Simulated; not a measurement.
With plane-wave PAW PBE, TiAl₃ in the tetragonal phase (I4/mmm; Ti on 2a, Al on 2b, Al on 4d) relaxes to a = 3.845 Å, c = 8.622 Å. Al on 2b has 12 nearest neighbours from 2.72 Å (cuboctahedral); Al on 4d has 12 nearest neighbours from 2.72 Å (cuboctahedral). Its formation energy from the elements is -0.39 eV/atom, with no fitted shifts.

Electronic character: metallic (no gap).

The bulk modulus is 105 GPa. The relaxed-ion elastic constants in GPa are C11 = 193, C12 = 84.5, C13 = 45.2, C33 = 216, C44 = 92.5, C66 = 127. The elastic constants imply a Debye temperature near 665 K. The highest mode at Γ lies at 342 cm⁻¹. Bader charges are Ti +0.81, Al -0.28 to -0.25 e.

Measured, for comparison: ΔH_f (eV/atom) -0.38 [room temperature; 298 K; as given in Amanda Wang, Ryan Kingsbury, Matthew McDermott et al., Scientific Reports (2021), doi:10.1038/s41598-021-94550-5] against -0.39. The calculation is for a static lattice.

The PBE relaxation kept the symmetry of its start; of distortions, only those at the zone centre were tested. The run is not spin-polarised. As this level gives no gap, shear constants depend on the k-mesh and smearing (Fermi–Dirac, 0.1 eV here). As this level gives no gap, phonon frequencies hold no LO–TO term and depend on the k-mesh and smearing (Fermi–Dirac, 0.1 eV here). Axis ratios of metals converge slowly with the k-mesh, so a and c are less sure than the volume. The references are the lowest solids computed at this level, not always the standard phases.

Potentials: the later of the program's two PAW sets.
